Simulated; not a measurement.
# CH5 (doublet): trial inputs and their diagnosis at distance C1–H5 along a hydrogen transfer = 1.289 Å

2 inputs are run for CH5 (doublet) as typed; the log has to tell whether the result can be used and what must change.

Program: an electronic-structure code, Gaussian basis. Level of theory: the settings change from run to run. These are calculated values, not measurements.

### 1 The geometry

The geometry derives from fragments relaxed apart (PBE0/def2-TZVP) and kept rigid, so it is no stationary point. A hydrogen atom is moved between rigid fragments.

6 atoms, charge 0, spin multiplicity 2.

Atoms are counted from 1 here; the program's logs count them from 0.

Bond lengths: C1–H2 1.090 Å, C1–H3 1.090 Å, C1–H4 1.090 Å, C1–H5 1.289 Å, H5–H6 0.825 Å. Angles: H2–C1–H3 109.5°, H2–C1–H4 109.5°, H2–C1–H5 109.5°, H3–C1–H4 109.5°, H3–C1–H5 109.5°, H4–C1–H5 109.5°, C1–H5–H6 180.0°.

### 2 Input 1

File in.yaml:

```yaml
crystal:
  periodic: [false, false, false]
  atoms:
    - {symbol: C, position_ang: [-0.136756, 0.000000, 0.000000]}
    - {symbol: H, position_ang: [-0.499962, 1.027301, 0.000000]}
    - {symbol: H, position_ang: [-0.499962, -0.513650, 0.889668]}
    - {symbol: H, position_ang: [-0.499962, -0.513650, -0.889669]}
    - {symbol: H, position_ang: [1.152244, 0.000000, 0.000000]}
    - {symbol: H, position_ang: [1.977244, 0.000000, 0.000000]}
basis:
  gaussian: {orbitals: def2-SVP}
magnetization: {spin_polarized: false, initial_magnetization: 1}
correlation: {active_space: {window: {electrons: 3, orbitals: 3}, states: [{multiplicity: 2, irrep: Sigma, weights: [1]}]}}
```

Run with:

```bash
$ dft run in.yaml --threads 1 --pin off --events-out ev --progress --plain --max-ram 2393MiB
```

Standard output:

```text
Functional definition: HF
  name "HF"
  cite "Fock, Z. Phys. 61, 126 (1930) doi:10.1007/BF01340294"
  parent pbe
  exchange = exact_x
  correlation = 0
717 factors; integrals over basis functions are off by at most 1.9e-7 eV
mean field evaluation 1: about -1104.2269 eV, gradient 1.6e1 eV
mean field evaluation 2: about -1104.2272 eV, gradient 1.6e1 eV
mean field evaluation 4: about -1105.0894 eV, gradient 1.8e0 eV
mean field evaluation 8: about -1105.1026 eV, gradient 1.5e-4 eV
mean field -1105.10257965 eV, -40.6117707367 hartree, gradient 1.4e-6 eV, S^2 0.750000; 0 other end points of the search recorded, 0 dependent functions left out
reference -1105.10257965 eV, -40.6117707367 hartree; 6, 5 occupied and 33, 34 virtual orbitals, 717 factors
Error: the irrep Sigma is not accepted for these orbitals, which take A', A'', or 1 to 2
```

It took 0.18 s on 1 thread of Arm Neoverse V1, shared host.

What is wrong: The run stopped with an error. The symmetry label isn't in the molecule's group. Cure: name an irrep that the log lists.

### 3 Input 2

File in.yaml:

```yaml
crystal:
  periodic: [false, false, false]
  atoms:
    - {symbol: C, position_ang: [-0.072371, 0.000000, 0.000000]}
    - {symbol: H, position_ang: [-0.264580, 0.543648, 0.000000]}
    - {symbol: H, position_ang: [-0.264580, -0.271824, 0.470812]}
    - {symbol: H, position_ang: [-0.264580, -0.271824, -0.470813]}
    - {symbol: H, position_ang: [0.609768, 0.000000, 0.000000]}
    - {symbol: H, position_ang: [1.046358, 0.000000, 0.000000]}
basis:
  gaussian: {orbitals: 6-31G}
magnetization: {spin_polarized: true, initial_magnetization: 1}
correlation: {method: ccsdt, electrons: all}
output: {forces: true}
```

The command is unchanged.

Standard output (excerpt; [...] marks lines left out):

```text
Functional definition: HF
  name "HF"
  cite "Fock, Z. Phys. 61, 126 (1930) doi:10.1007/BF01340294"
  parent pbe
[...]
403 factors; integrals over basis functions are off by at most 6.6e-8 eV
[...]
a density is far from that of the atoms, so the factors are made again for it
426 factors; integrals over basis functions are off by at most 8.1e-8 eV
[...]
mean field -1044.02318433 eV, -38.3671443596 hartree, gradient 4.9e-6 eV, S^2 0.750949; 1 other end points of the search recorded, 0 dependent functions left out
reference -1044.02318433 eV, -38.3671443596 hartree; 6, 5 occupied and 13, 14 virtual orbitals, 426 factors
second order -1.81863721 eV of doubles, -0.00000000 eV of singles
cycle   1  -2.06384155 eV  change   -2.5e-1 eV  update   3.0e-2
[...]
cycle  11  -2.16337300 eV  change   -3.8e-7 eV  update   2.0e-7
[...]
Total energy: -1046.18655733 eV, -38.4466468512 hartree
Atom 0 at    -0.072371     0.000000     0.000000 Å, force    42.346348     0.000290     0.000000 eV/Å
Atom 1 at    -0.264580     0.543648     0.000000 Å, force   -33.322106    97.381621    -0.000000 eV/Å
Atom 2 at    -0.264580    -0.271824     0.470812 Å, force   -33.322207   -48.690955    84.335143 eV/Å
Atom 3 at    -0.264580    -0.271824    -0.470813 Å, force   -33.322207   -48.690955   -84.335143 eV/Å
Atom 4 at     0.609768     0.000000     0.000000 Å, force     7.751783    -0.000001     0.000000 eV/Å
Atom 5 at     1.046358     0.000000     0.000000 Å, force    49.868388    -0.000000    -0.000000 eV/Å
Dipole moment:    -0.556607    -0.000000    -0.000000 e Å
```

Run time: 4.8 s. Hardware: 1 thread of Arm Neoverse V1, shared host.

**Diagnosis.** The run converged, which proves nothing about the input. The coordinates are scaled by the bohr-ångström factor. The shortest distance is 0.44 Å, against 0.82 Å in the geometry of step 1. Its energy belongs to another geometry. Cure: restore the coordinates in ångström.

### 4 Summary

```csv
input,level,ended,cause,time
1,"CASSCF(3,3)/def2-SVP",stopped by an error,the symmetry label isn't in the molecule's group,0.18 s
2,CCSDT on UHF/6-31G,converged,the coordinates are scaled by the bohr-ångström factor,4.8 s
```

1 stopped by an error, 1 converged. The input that converges on a wrong geometry or spin is the dangerous one: no error points at it, so geometry and ⟨S²⟩ have to be checked.
